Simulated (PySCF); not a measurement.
Published values to compare with (the computed states carry no symmetry labels, so the two lists aren't matched line by line):

```tsv
state	E (eV)	f	kind of transition	source
3A2(n→π*)	2.14		0-0 transition	[1]
1A2(n→π*)	2.33		0-0 transition	[1]
3A2(n→π*)	2.33		vertical absorption	[2]
1A2(n→π*)	2.53		vertical absorption	[2]
3A1(π→π*)	3.45		vertical absorption	[2]
1B2(n→4s)	5.49		0-0 transition	[1]
1B2(n→3s)	5.56	0.052	vertical absorption	[2]
1A1(π→π*)	5.64		0-0 transition	[1]
1A1(π→π*)	5.88	0.242	vertical absorption	[2]
1B2(n→4p)	6.40		0-0 transition	[1]
1B2(n→3p)	6.51	0.028	vertical absorption	[2]
1A1(n→4p)	6.52		0-0 transition	[1]
1A1(n→3p)	6.61	0.023	vertical absorption	[2]
```

[1] measured, gas; Loos, Lipparini, Boggio-Pasqua, Scemama, Jacquemin (2019), arXiv:1912.04173, literature columns
[2] computed, theoretical best estimate (aug-cc-pVTZ, frozen core, CC3 geometry), gas; Veril, Scemama, Caffarel, Lipparini, Boggio-Pasqua, Jacquemin, Loos, WIREs Comput. Mol. Sci. 2021, 11, e1517 (QUESTDB)

Thioacetone, C3H6S.
Atom-mapped SMILES: `[CH3:1][C:2]([CH3:3])=[S:4]` (hydrogens: H5, H6, H7 on C1; H8, H9, H10 on C3)

Theory: PySCF, TDDFT CAM-B3LYP/def2-SVPD, vertical, gas phase, core orbitals frozen in the response. Isolated species at its PBE0-D3(BJ)/def2-SVP geometry, gas phase.

Computed singlets: 2.57 eV (f 0.000); 5.81 eV (f 0.284); 5.98 eV (f 0.070); 6.50 eV (f 0.000); 6.63 eV (f 0.012); 7.24 eV (f 0.000).

**Question.** How does the lowest computed singlet compare with the best estimate listed for the lowest singlet (vertical absorption)?

**Answer.** 2.57 eV against 2.53 eV for 1A2(n→π*) [2]: a difference of +0.04 eV. Geometry and basis of the two calculations needn't be the same.

Adiabatic (Te) and 0-0 energies refer to the relaxed excited state and aren't the vertical quantity computed here.

Cost: about 18 s of CPU time on one thread; the machine was shared, so the figure is rough.
